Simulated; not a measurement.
# BH₃Cl (doublet): PBE, r2SCAN, PBE0 over a scan of the distance B1–H4 along a hydrogen transfer, cc-pVDZ, part 2 of 3

Gaussian basis; cc-pVDZ, all electrons in the functionals. Earlier steps stand in the parts before.

**15. r2SCAN, 1.510 Å**

The input, in.yaml:

```yaml
crystal:
  periodic: [false, false, false]
  atoms:
    - {symbol: B, position_ang: [-2.367234, 0.000000, 0.000000]}
    - {symbol: H, position_ang: [-2.963967, 1.033571, 0.000000]}
    - {symbol: H, position_ang: [-2.963967, -1.033571, 0.000000]}
    - {symbol: H, position_ang: [-0.857234, 0.000000, 0.000000]}
    - {symbol: Cl, position_ang: [0.914766, 0.000000, 0.000000]}
basis:
  gaussian: {orbitals: cc-pVDZ}
magnetization: {spin_polarized: true, initial_magnetization: 1}
hamiltonian: {xc: {name: r2SCAN}}
output: {forces: true}
```

Launch:

```bash
$ dft run in.yaml --threads 1 --pin off --events-out ev --progress --plain --max-ram 2393MiB
```

Log:

```text
Functional definition: r2SCAN
  name "r2SCAN"
  cite "Furness, Kaplan, Ning, Perdew & Sun, J. Phys. Chem. Lett. 11, 8208 (2020) doi:10.1021/acs.jpclett.0c02405"
  cite "Furness, Kaplan, Ning, Perdew & Sun, J. Phys. Chem. Lett. 11, 9248 (2020) doi:10.1021/acs.jpclett.0c03077"
  parent r2scan
  parameter k0 = 0.174
  parameter k1 = 0.065
  parameter a1 = 4.9479
  exchange = r2scan_x(k0 = k0, k1 = k1, a1 = a1)
  correlation = r2scan_c
592 factors; their error is unknown
mean field evaluation 1: about -13242.9730 eV, gradient 7.2e0 eV
mean field evaluation 2: about -13243.2677 eV, gradient 4.0e0 eV
mean field evaluation 4: about -13243.3931 eV, gradient 7.9e-1 eV
mean field evaluation 8: about -13243.3624 eV, gradient 1.1e-1 eV
mean field evaluation 16: about -13240.9874 eV, gradient 9.6e0 eV
mean field evaluation 32: about -13241.7028 eV, gradient 1.9e-5 eV
mean field -13243.36252273 eV, -486.6845960369 hartree, gradient 7.1e-5 eV, S^2 0.757088; 6 other end points of the search recorded, 0 dependent functions left out
the calculation of the forces begins
reference -13243.36253123 eV, -486.6845963493 hartree; 13, 12 occupied and 34, 35 virtual orbitals, 592 factors
Total energy: -13243.36253123 eV, -486.6845963493 hartree
Atom 0 at    -2.367234     0.000000     0.000000 Å, force     1.239247    -0.000000    -0.000000 eV/Å
Atom 1 at    -2.963967     1.033571     0.000000 Å, force     0.323326     0.416799     0.000000 eV/Å
Atom 2 at    -2.963967    -1.033571     0.000000 Å, force     0.323326    -0.416799     0.000000 eV/Å
Atom 3 at    -0.857234     0.000000     0.000000 Å, force    -0.855181     0.000000    -0.000000 eV/Å
Atom 4 at     0.914766     0.000000     0.000000 Å, force    -1.030718     0.000000     0.000000 eV/Å
Dipole moment:    -0.692546     0.000000     0.000000 e Å
```

Run time: 10 s. Hardware: 1 thread of Arm Neoverse V2, shared host.

From the report: ⟨S²⟩ of the determinant 0.757 (pure doublet: 0.75).

From 1.194 Å: +0.174 eV.

**16. r2SCAN, 1.615 Å**

The input, in.yaml:

```yaml
crystal:
  periodic: [false, false, false]
  atoms:
    - {symbol: B, position_ang: [-2.369381, 0.000000, 0.000000]}
    - {symbol: H, position_ang: [-2.966114, 1.033571, 0.000000]}
    - {symbol: H, position_ang: [-2.966114, -1.033571, 0.000000]}
    - {symbol: H, position_ang: [-0.754381, 0.000000, 0.000000]}
    - {symbol: Cl, position_ang: [0.912619, 0.000000, 0.000000]}
basis:
  gaussian: {orbitals: cc-pVDZ}
magnetization: {spin_polarized: true, initial_magnetization: 1}
hamiltonian: {xc: {name: r2SCAN}}
```

The command is unchanged.

Log, shortened:

```text
Functional definition: r2SCAN
  name "r2SCAN"
  cite "Furness, Kaplan, Ning, Perdew & Sun, J. Phys. Chem. Lett. 11, 8208 (2020) doi:10.1021/acs.jpclett.0c02405"
  cite "Furness, Kaplan, Ning, Perdew & Sun, J. Phys. Chem. Lett. 11, 9248 (2020) doi:10.1021/acs.jpclett.0c03077"
  parent r2scan
[...]
592 factors; their error is unknown
[...]
mean field -13243.30865253 eV, -486.6826163436 hartree, gradient 6.3e-5 eV, S^2 0.757683; 3 other end points of the search recorded, 0 dependent functions left out
reference -13243.30866109 eV, -486.6826166579 hartree; 13, 12 occupied and 34, 35 virtual orbitals, 592 factors
Total energy: -13243.30866109 eV, -486.6826166579 hartree
```

Run time: 6.5 s. Hardware: 1 thread of Arm Neoverse V2, shared host.

From the report: ⟨S²⟩ of the determinant 0.758 (pure doublet: 0.75).

From 1.194 Å: +0.228 eV.

**17. r2SCAN, 1.721 Å**

The input, in.yaml:

```yaml
crystal:
  periodic: [false, false, false]
  atoms:
    - {symbol: B, position_ang: [-2.371549, 0.000000, 0.000000]}
    - {symbol: H, position_ang: [-2.968282, 1.033571, 0.000000]}
    - {symbol: H, position_ang: [-2.968282, -1.033571, 0.000000]}
    - {symbol: H, position_ang: [-0.650549, 0.000000, 0.000000]}
    - {symbol: Cl, position_ang: [0.910451, 0.000000, 0.000000]}
basis:
  gaussian: {orbitals: cc-pVDZ}
magnetization: {spin_polarized: true, initial_magnetization: 1}
hamiltonian: {xc: {name: r2SCAN}}
output: {forces: true}
```

Launched as before.

Log:

```text
Functional definition: r2SCAN
  name "r2SCAN"
  cite "Furness, Kaplan, Ning, Perdew & Sun, J. Phys. Chem. Lett. 11, 8208 (2020) doi:10.1021/acs.jpclett.0c02405"
  cite "Furness, Kaplan, Ning, Perdew & Sun, J. Phys. Chem. Lett. 11, 9248 (2020) doi:10.1021/acs.jpclett.0c03077"
  parent r2scan
  parameter k0 = 0.174
  parameter k1 = 0.065
  parameter a1 = 4.9479
  exchange = r2scan_x(k0 = k0, k1 = k1, a1 = a1)
  correlation = r2scan_c
592 factors; their error is unknown
mean field evaluation 1: about -13242.9211 eV, gradient 7.8e0 eV
mean field evaluation 2: about -13243.2090 eV, gradient 5.4e0 eV
mean field evaluation 4: about -13243.3753 eV, gradient 6.1e-1 eV
mean field evaluation 8: about -13243.3412 eV, gradient 1.1e-1 eV
mean field evaluation 16: about -13243.3413 eV, gradient 6.7e-5 eV
mean field -13243.34129828 eV, -486.6838160527 hartree, gradient 6.7e-5 eV, S^2 0.756720; 0 other end points of the search recorded, 0 dependent functions left out
the calculation of the forces begins
reference -13243.34130689 eV, -486.6838163691 hartree; 13, 12 occupied and 34, 35 virtual orbitals, 592 factors
Total energy: -13243.34130689 eV, -486.6838163691 hartree
Atom 0 at    -2.371549     0.000000     0.000000 Å, force     0.287858    -0.000000    -0.000000 eV/Å
Atom 1 at    -2.968282     1.033571     0.000000 Å, force     0.356988     0.454068    -0.000000 eV/Å
Atom 2 at    -2.968282    -1.033571     0.000000 Å, force     0.356988    -0.454068     0.000000 eV/Å
Atom 3 at    -0.650549     0.000000     0.000000 Å, force     0.676278     0.000000     0.000000 eV/Å
Atom 4 at     0.910451     0.000000     0.000000 Å, force    -1.678112     0.000000    -0.000000 eV/Å
Dipole moment:    -0.726790     0.000000    -0.000000 e Å
```

Run time: 2.6 s. Hardware: 1 thread of Arm Neoverse V2, shared host.

From the report: ⟨S²⟩ of the determinant 0.757 (pure doublet: 0.75).

From 1.194 Å: +0.195 eV.

**18. r2SCAN, 1.826 Å**

The input, in.yaml:

```yaml
crystal:
  periodic: [false, false, false]
  atoms:
    - {symbol: B, position_ang: [-2.373696, 0.000000, 0.000000]}
    - {symbol: H, position_ang: [-2.970429, 1.033571, 0.000000]}
    - {symbol: H, position_ang: [-2.970429, -1.033571, 0.000000]}
    - {symbol: H, position_ang: [-0.547696, 0.000000, 0.000000]}
    - {symbol: Cl, position_ang: [0.908304, 0.000000, 0.000000]}
basis:
  gaussian: {orbitals: cc-pVDZ}
magnetization: {spin_polarized: true, initial_magnetization: 1}
hamiltonian: {xc: {name: r2SCAN}}
```

Same command.

Log, shortened:

```text
Functional definition: r2SCAN
  name "r2SCAN"
  cite "Furness, Kaplan, Ning, Perdew & Sun, J. Phys. Chem. Lett. 11, 8208 (2020) doi:10.1021/acs.jpclett.0c02405"
  cite "Furness, Kaplan, Ning, Perdew & Sun, J. Phys. Chem. Lett. 11, 9248 (2020) doi:10.1021/acs.jpclett.0c03077"
  parent r2scan
[...]
592 factors; their error is unknown
[...]
mean field -13243.42891874 eV, -486.6870360451 hartree, gradient 1.8e-5 eV, S^2 0.754988; 0 other end points of the search recorded, 0 dependent functions left out
reference -13243.42892740 eV, -486.6870363635 hartree; 13, 12 occupied and 34, 35 virtual orbitals, 592 factors
Total energy: -13243.42892740 eV, -486.6870363635 hartree
```

Wall time 2.2 s (1 thread of Arm Neoverse V2, shared host).

From the report: ⟨S²⟩ of the determinant 0.755 (pure doublet: 0.75).

From 1.194 Å: +0.108 eV.

**19. r2SCAN, 1.932 Å**

The input, in.yaml:

```yaml
crystal:
  periodic: [false, false, false]
  atoms:
    - {symbol: B, position_ang: [-2.375864, 0.000000, 0.000000]}
    - {symbol: H, position_ang: [-2.972597, 1.033571, 0.000000]}
    - {symbol: H, position_ang: [-2.972597, -1.033571, 0.000000]}
    - {symbol: H, position_ang: [-0.443864, 0.000000, 0.000000]}
    - {symbol: Cl, position_ang: [0.906136, 0.000000, 0.000000]}
basis:
  gaussian: {orbitals: cc-pVDZ}
magnetization: {spin_polarized: true, initial_magnetization: 1}
hamiltonian: {xc: {name: r2SCAN}}
```

Same command.

Log, shortened:

```text
Functional definition: r2SCAN
  name "r2SCAN"
  cite "Furness, Kaplan, Ning, Perdew & Sun, J. Phys. Chem. Lett. 11, 8208 (2020) doi:10.1021/acs.jpclett.0c02405"
  cite "Furness, Kaplan, Ning, Perdew & Sun, J. Phys. Chem. Lett. 11, 9248 (2020) doi:10.1021/acs.jpclett.0c03077"
  parent r2scan
[...]
592 factors; their error is unknown
[...]
mean field -13243.48031483 eV, -486.6889248167 hartree, gradient 1.2e-5 eV, S^2 0.753708; 0 other end points of the search recorded, 0 dependent functions left out
reference -13243.48032355 eV, -486.6889251370 hartree; 13, 12 occupied and 34, 35 virtual orbitals, 592 factors
Total energy: -13243.48032355 eV, -486.6889251370 hartree
```

Run time: 2.1 s. Hardware: 1 thread of Arm Neoverse V2, shared host.

From the report: ⟨S²⟩ of the determinant 0.754 (pure doublet: 0.75).

From 1.194 Å: +0.056 eV.

**20. PBE0, 1.110 Å**

The input, in.yaml:

```yaml
crystal:
  periodic: [false, false, false]
  atoms:
    - {symbol: B, position_ang: [-2.359054, 0.000000, 0.000000]}
    - {symbol: H, position_ang: [-2.955787, 1.033571, 0.000000]}
    - {symbol: H, position_ang: [-2.955787, -1.033571, 0.000000]}
    - {symbol: H, position_ang: [-1.249054, 0.000000, 0.000000]}
    - {symbol: Cl, position_ang: [0.922946, 0.000000, 0.000000]}
basis:
  gaussian: {orbitals: cc-pVDZ}
magnetization: {spin_polarized: true, initial_magnetization: 1}
hamiltonian: {xc: {name: PBE0}}
output: {orbitals: {seedname: orbitals}}
```

The command is unchanged.

Log, shortened:

```text
Functional definition: PBE0
  name "PBE0"
  cite "Adamo & Barone, J. Chem. Phys. 110, 6158 (1999) doi:10.1063/1.478522"
  cite "Perdew, Burke & Ernzerhof, Phys. Rev. Lett. 77, 3865 (1996) doi:10.1103/PhysRevLett.77.3865"
  parent pbe
[...]
453 factors; integrals over basis functions are off by at most 1.1e-3 eV
[...]
mean field -13239.53653416 eV, -486.5439935502 hartree, gradient 2.6e-6 eV, S^2 0.752777; 2 other end points of the search recorded, 0 dependent functions left out
reference -13239.53655537 eV, -486.5439943298 hartree; 13, 12 occupied and 34, 35 virtual orbitals, 453 factors
Total energy: -13239.53655537 eV, -486.5439943298 hartree
```

It took 2.2 s on 1 thread of Arm Neoverse V2, shared host.

From the report: ⟨S²⟩ of the determinant 0.753 (pure doublet: 0.75).

**21. PBE0, 1.194 Å**

The input, in.yaml:

```yaml
crystal:
  periodic: [false, false, false]
  atoms:
    - {symbol: B, position_ang: [-2.360761, 0.000000, 0.000000]}
    - {symbol: H, position_ang: [-2.957494, 1.033571, 0.000000]}
    - {symbol: H, position_ang: [-2.957494, -1.033571, 0.000000]}
    - {symbol: H, position_ang: [-1.167295, 0.000000, 0.000000]}
    - {symbol: Cl, position_ang: [0.921239, 0.000000, 0.000000]}
basis:
  gaussian: {orbitals: cc-pVDZ}
magnetization: {spin_polarized: true, initial_magnetization: 1}
hamiltonian: {xc: {name: PBE0}}
output: {forces: true, orbitals: {seedname: orbitals}}
```

Launched as before.

Log:

```text
Functional definition: PBE0
  name "PBE0"
  cite "Adamo & Barone, J. Chem. Phys. 110, 6158 (1999) doi:10.1063/1.478522"
  cite "Perdew, Burke & Ernzerhof, Phys. Rev. Lett. 77, 3865 (1996) doi:10.1103/PhysRevLett.77.3865"
  parent pbe
  parameter a = 0.25
  parameter kappa = 0.804
  parameter beta = 0.06672455060314922
  exchange = (1 - a)*pbe_x(kappa = kappa, mu = beta*pi^2/3) + a*exact_x
  correlation = pbe_c(beta = beta)
453 factors; integrals over basis functions are off by at most 1.2e-3 eV
mean field evaluation 1: about -13239.2569 eV, gradient 6.9e0 eV
mean field evaluation 2: about -13239.5308 eV, gradient 3.7e0 eV
mean field evaluation 4: about -13239.6430 eV, gradient 2.8e-1 eV
mean field evaluation 8: about -13239.7149 eV, gradient 1.4e-2 eV
mean field evaluation 16: about -13239.7149 eV, gradient 1.6e-5 eV
mean field -13239.71487670 eV, -486.5505475178 hartree, gradient 1.6e-5 eV, S^2 0.753217; 2 other end points of the search recorded, 0 dependent functions left out
the calculation of the forces begins
reference -13239.71489782 eV, -486.5505482939 hartree; 13, 12 occupied and 34, 35 virtual orbitals, 453 factors
Total energy: -13239.71489782 eV, -486.5505482939 hartree
Atom 0 at    -2.360761     0.000000     0.000000 Å, force    -0.921678     0.000000     0.000000 eV/Å
Atom 1 at    -2.957494     1.033571     0.000000 Å, force     0.028430     0.311789    -0.000000 eV/Å
Atom 2 at    -2.957494    -1.033571     0.000000 Å, force     0.028430    -0.311789    -0.000000 eV/Å
Atom 3 at    -1.167295     0.000000     0.000000 Å, force     1.038984     0.000000    -0.000000 eV/Å
Atom 4 at     0.921239     0.000000     0.000000 Å, force    -0.174167    -0.000000    -0.000000 eV/Å
Dipole moment:    -0.313889    -0.000000    -0.000000 e Å
```

Wall time 2 s (1 thread of Arm Neoverse V2, shared host).

From the report: ⟨S²⟩ of the determinant 0.753 (pure doublet: 0.75).

**22. PBE0, 1.299 Å**

The input, in.yaml:

```yaml
crystal:
  periodic: [false, false, false]
  atoms:
    - {symbol: B, position_ang: [-2.362919, 0.000000, 0.000000]}
    - {symbol: H, position_ang: [-2.959652, 1.033571, 0.000000]}
    - {symbol: H, position_ang: [-2.959652, -1.033571, 0.000000]}
    - {symbol: H, position_ang: [-1.063919, 0.000000, 0.000000]}
    - {symbol: Cl, position_ang: [0.919081, 0.000000, 0.000000]}
basis:
  gaussian: {orbitals: cc-pVDZ}
magnetization: {spin_polarized: true, initial_magnetization: 1}
hamiltonian: {xc: {name: PBE0}}
output: {forces: true, orbitals: {seedname: orbitals}}
```

Launched as before.

Log:

```text
Functional definition: PBE0
  name "PBE0"
  cite "Adamo & Barone, J. Chem. Phys. 110, 6158 (1999) doi:10.1063/1.478522"
  cite "Perdew, Burke & Ernzerhof, Phys. Rev. Lett. 77, 3865 (1996) doi:10.1103/PhysRevLett.77.3865"
  parent pbe
  parameter a = 0.25
  parameter kappa = 0.804
  parameter beta = 0.06672455060314922
  exchange = (1 - a)*pbe_x(kappa = kappa, mu = beta*pi^2/3) + a*exact_x
  correlation = pbe_c(beta = beta)
453 factors; integrals over basis functions are off by at most 1.5e-3 eV
mean field evaluation 1: about -13239.3392 eV, gradient 6.2e0 eV
mean field evaluation 2: about -13239.5940 eV, gradient 2.9e0 eV
mean field evaluation 4: about -13239.6526 eV, gradient 5.4e-1 eV
mean field evaluation 8: about -13239.7254 eV, gradient 1.4e-2 eV
mean field evaluation 16: about -13239.7254 eV, gradient 2.1e-5 eV
mean field -13239.72536120 eV, -486.5509328161 hartree, gradient 2.1e-5 eV, S^2 0.754271; 2 other end points of the search recorded, 0 dependent functions left out
the calculation of the forces begins
reference -13239.72538222 eV, -486.5509335883 hartree; 13, 12 occupied and 34, 35 virtual orbitals, 453 factors
Total energy: -13239.72538222 eV, -486.5509335883 hartree
Atom 0 at    -2.362919     0.000000     0.000000 Å, force     0.724168    -0.000000     0.000000 eV/Å
Atom 1 at    -2.959652     1.033571     0.000000 Å, force     0.125199     0.350340    -0.000000 eV/Å
Atom 2 at    -2.959652    -1.033571     0.000000 Å, force     0.125199    -0.350340    -0.000000 eV/Å
Atom 3 at    -1.063919     0.000000     0.000000 Å, force    -0.629226    -0.000000     0.000000 eV/Å
Atom 4 at     0.919081     0.000000     0.000000 Å, force    -0.345340     0.000000    -0.000000 eV/Å
Dipole moment:    -0.435056     0.000000    -0.000000 e Å
```

It took 1.6 s on 1 thread of Arm Neoverse V2, shared host.

From the report: ⟨S²⟩ of the determinant 0.754 (pure doublet: 0.75).

From 1.194 Å: -0.010 eV.

**23. PBE0, 1.404 Å**

The input, in.yaml:

```yaml
crystal:
  periodic: [false, false, false]
  atoms:
    - {symbol: B, position_ang: [-2.365066, 0.000000, 0.000000]}
    - {symbol: H, position_ang: [-2.961799, 1.033571, 0.000000]}
    - {symbol: H, position_ang: [-2.961799, -1.033571, 0.000000]}
    - {symbol: H, position_ang: [-0.961066, 0.000000, 0.000000]}
    - {symbol: Cl, position_ang: [0.916934, 0.000000, 0.000000]}
basis:
  gaussian: {orbitals: cc-pVDZ}
magnetization: {spin_polarized: true, initial_magnetization: 1}
hamiltonian: {xc: {name: PBE0}}
output: {forces: true, orbitals: {seedname: orbitals}}
```

Launched as before.

Log:

```text
Functional definition: PBE0
  name "PBE0"
  cite "Adamo & Barone, J. Chem. Phys. 110, 6158 (1999) doi:10.1063/1.478522"
  cite "Perdew, Burke & Ernzerhof, Phys. Rev. Lett. 77, 3865 (1996) doi:10.1103/PhysRevLett.77.3865"
  parent pbe
  parameter a = 0.25
  parameter kappa = 0.804
  parameter beta = 0.06672455060314922
  exchange = (1 - a)*pbe_x(kappa = kappa, mu = beta*pi^2/3) + a*exact_x
  correlation = pbe_c(beta = beta)
455 factors; integrals over basis functions are off by at most 1.7e-3 eV
mean field evaluation 1: about -13239.2402 eV, gradient 6.3e0 eV
mean field evaluation 2: about -13239.4727 eV, gradient 3.7e0 eV
mean field evaluation 4: about -13239.5456 eV, gradient 8.0e-1 eV
mean field evaluation 8: about -13239.6206 eV, gradient 7.1e-2 eV
mean field evaluation 16: about -13239.6206 eV, gradient 2.0e-5 eV
mean field -13239.62062444 eV, -486.5470838111 hartree, gradient 2.1e-5 eV, S^2 0.756059; 2 other end points of the search recorded, 0 dependent functions left out
the calculation of the forces begins
reference -13239.62064540 eV, -486.5470845812 hartree; 13, 12 occupied and 34, 35 virtual orbitals, 455 factors
Total energy: -13239.62064540 eV, -486.5470845812 hartree
Atom 0 at    -2.365066     0.000000     0.000000 Å, force     1.386817    -0.000000    -0.000000 eV/Å
Atom 1 at    -2.961799     1.033571     0.000000 Å, force     0.217743     0.389290     0.000000 eV/Å
Atom 2 at    -2.961799    -1.033571     0.000000 Å, force     0.217743    -0.389290     0.000000 eV/Å
Atom 3 at    -0.961066     0.000000     0.000000 Å, force    -1.212576    -0.000000    -0.000000 eV/Å
Atom 4 at     0.916934     0.000000     0.000000 Å, force    -0.609727     0.000000     0.000000 eV/Å
Dipole moment:    -0.555521     0.000000    -0.000000 e Å
```

Wall time 1.6 s (1 thread of Arm Neoverse V2, shared host).

From the report: ⟨S²⟩ of the determinant 0.756 (pure doublet: 0.75).

From 1.194 Å: +0.094 eV.

**24. PBE0, 1.510 Å**

The input, in.yaml:

```yaml
crystal:
  periodic: [false, false, false]
  atoms:
    - {symbol: B, position_ang: [-2.367234, 0.000000, 0.000000]}
    - {symbol: H, position_ang: [-2.963967, 1.033571, 0.000000]}
    - {symbol: H, position_ang: [-2.963967, -1.033571, 0.000000]}
    - {symbol: H, position_ang: [-0.857234, 0.000000, 0.000000]}
    - {symbol: Cl, position_ang: [0.914766, 0.000000, 0.000000]}
basis:
  gaussian: {orbitals: cc-pVDZ}
magnetization: {spin_polarized: true, initial_magnetization: 1}
hamiltonian: {xc: {name: PBE0}}
output: {forces: true, orbitals: {seedname: orbitals}}
```

Same command.

Log:

```text
Functional definition: PBE0
  name "PBE0"
  cite "Adamo & Barone, J. Chem. Phys. 110, 6158 (1999) doi:10.1063/1.478522"
  cite "Perdew, Burke & Ernzerhof, Phys. Rev. Lett. 77, 3865 (1996) doi:10.1103/PhysRevLett.77.3865"
  parent pbe
  parameter a = 0.25
  parameter kappa = 0.804
  parameter beta = 0.06672455060314922
  exchange = (1 - a)*pbe_x(kappa = kappa, mu = beta*pi^2/3) + a*exact_x
  correlation = pbe_c(beta = beta)
456 factors; integrals over basis functions are off by at most 1.7e-3 eV
mean field evaluation 1: about -13239.0780 eV, gradient 6.9e0 eV
mean field evaluation 2: about -13239.2616 eV, gradient 5.4e0 eV
mean field evaluation 4: about -13239.4283 eV, gradient 5.0e-1 eV
mean field evaluation 8: about -13239.4979 eV, gradient 1.1e-2 eV
mean field evaluation 16: about -13239.4979 eV, gradient 3.6e-5 eV
mean field -13239.49788969 eV, -486.5425733921 hartree, gradient 3.6e-5 eV, S^2 0.758227; 1 other end points of the search recorded, 0 dependent functions left out
the calculation of the forces begins
reference -13239.49791069 eV, -486.5425741637 hartree; 13, 12 occupied and 34, 35 virtual orbitals, 456 factors
Total energy: -13239.49791069 eV, -486.5425741637 hartree
Atom 0 at    -2.367234     0.000000     0.000000 Å, force     1.389961     0.000000     0.000000 eV/Å
Atom 1 at    -2.963967     1.033571     0.000000 Å, force     0.294227     0.427317    -0.000000 eV/Å
Atom 2 at    -2.963967    -1.033571     0.000000 Å, force     0.294227    -0.427317    -0.000000 eV/Å
Atom 3 at    -0.857234     0.000000     0.000000 Å, force    -0.985852     0.000000     0.000000 eV/Å
Atom 4 at     0.914766     0.000000     0.000000 Å, force    -0.992562    -0.000000    -0.000000 eV/Å
Dipole moment:    -0.658950     0.000000     0.000000 e Å
```

It took 1.5 s on 1 thread of Arm Neoverse V2, shared host.

From the report: ⟨S²⟩ of the determinant 0.758 (pure doublet: 0.75).

From 1.194 Å: +0.217 eV.

**25. PBE0, 1.615 Å**

The input, in.yaml:

```yaml
crystal:
  periodic: [false, false, false]
  atoms:
    - {symbol: B, position_ang: [-2.369381, 0.000000, 0.000000]}
    - {symbol: H, position_ang: [-2.966114, 1.033571, 0.000000]}
    - {symbol: H, position_ang: [-2.966114, -1.033571, 0.000000]}
    - {symbol: H, position_ang: [-0.754381, 0.000000, 0.000000]}
    - {symbol: Cl, position_ang: [0.912619, 0.000000, 0.000000]}
basis:
  gaussian: {orbitals: cc-pVDZ}
magnetization: {spin_polarized: true, initial_magnetization: 1}
hamiltonian: {xc: {name: PBE0}}
output: {orbitals: {seedname: orbitals}}
```

Same command.

Log, shortened:

```text
Functional definition: PBE0
  name "PBE0"
  cite "Adamo & Barone, J. Chem. Phys. 110, 6158 (1999) doi:10.1063/1.478522"
  cite "Perdew, Burke & Ernzerhof, Phys. Rev. Lett. 77, 3865 (1996) doi:10.1103/PhysRevLett.77.3865"
  parent pbe
[...]
458 factors; integrals over basis functions are off by at most 1.4e-3 eV
[...]
mean field -13239.43126779 eV, -486.5401250824 hartree, gradient 2.6e-5 eV, S^2 0.759081; 0 other end points of the search recorded, 0 dependent functions left out
reference -13239.43128895 eV, -486.5401258601 hartree; 13, 12 occupied and 34, 35 virtual orbitals, 458 factors
Total energy: -13239.43128895 eV, -486.5401258601 hartree
```

Run time: 1.2 s. Hardware: 1 thread of Arm Neoverse V2, shared host.

From the report: ⟨S²⟩ of the determinant 0.759 (pure doublet: 0.75).

From 1.194 Å: +0.284 eV.

[end of part 2 of 3]
